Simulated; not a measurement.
BaS (rock salt, space group No. 225) is relaxed with PBEsol in a plane-wave PAW code. What lattice parameters of the conventional cell result?

a = 6.332 Å.

Is it a metal or does it have a gap at this level?

A gap of 2.04 eV, indirect.

Measured, for comparison: gap (eV) 3.88 [optical gap; below room temperature; 113 K; as given in M J Lucero, T M Henderson, G E Scuseria, Journal of Physics Condensed Matter (2012), arXiv:1111.4515] against 2.04; a (Å) 6.389 [room temperature; as given in M J Lucero, T M Henderson, G E Scuseria, Journal of Physics Condensed Matter (2012), arXiv:1111.4515] against 6.332. The calculation is for a static lattice.

Space group Fm-3m (rock salt). The cell was relaxed with PBEsol under the symmetry of its start. Scalar-relativistic: spin–orbit coupling is off unless named, which matters more the heavier the elements.

Potentials: the later of the program's two PAW sets.
